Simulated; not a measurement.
With DFT-PBE with PAW potentials, SnS₂ in the CdI2 type structure (P-3m1) relaxes to a = 3.703 Å, c = 6.987 Å. Sn has 6 nearest neighbours from 2.60 Å (octahedral); S has 3 nearest neighbours from 2.60 Å (trigonal pyramidal). Against the elements it lies at -0.39 eV/atom, with no fitted shifts.

It is gapped at this level: 1.53 eV (indirect).

Measured, for comparison: gap (eV) 2.18 [indirect; temperature not stated; as given in Joseph M. Gonzalez, Ivan I. Oleynik, Physical review. B. (2016), arXiv:1609.04381] against 1.53 (no spin–orbit coupling); a (Å) 3.646 [room temperature; as given in arXiv:1803.05430] against 3.703; c (Å) 5.893 [room temperature; as given in arXiv:1803.05430] against 6.987 (so far off that another phase or state, or a fault of the measured value, is possible). The calculation is for a static lattice.

Symmetry was held in the PBE relaxation. The volume lies over 15 % above that of the usual cell of this phase: another minimum, or an error of the functional. A crystal of weakly bound layers computed without a dispersion correction: the cell and the soft elastic constants depend strongly on that. The references are the lowest solids computed at this level, not always the standard phases. Scalar-relativistic: spin–orbit coupling is off unless named, which matters more the heavier the elements.

Potentials: the earlier of the program's two PAW sets.
